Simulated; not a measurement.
With DFT-PBEsol with PAW potentials, Y in the hcp (Mg type) structure (P6_3/mmc) relaxes to a = 3.599 Å, c = 5.579 Å. Y has 12 nearest neighbours from 3.48 Å (anticuboctahedral).

Electronic character: metallic (no gap).

Measured, for comparison: V (Å³/atom) 32.95 [static lattice; 0 K; as given in K. Lejaeghere, V. Van Speybroeck, G. Van Oost et al., Critical reviews in solid state and materials sciences (2013), arXiv:1204.2733] against 31.30. The calculation is for a static lattice.

The PBEsol relaxation kept the symmetry of its start. No spin polarisation was allowed. Axis ratios of metals converge slowly with the k-mesh, so a and c are less sure than the volume. Scalar-relativistic: spin–orbit coupling is off unless named, which matters more the heavier the elements.

Potentials: the later of the program's two PAW sets.
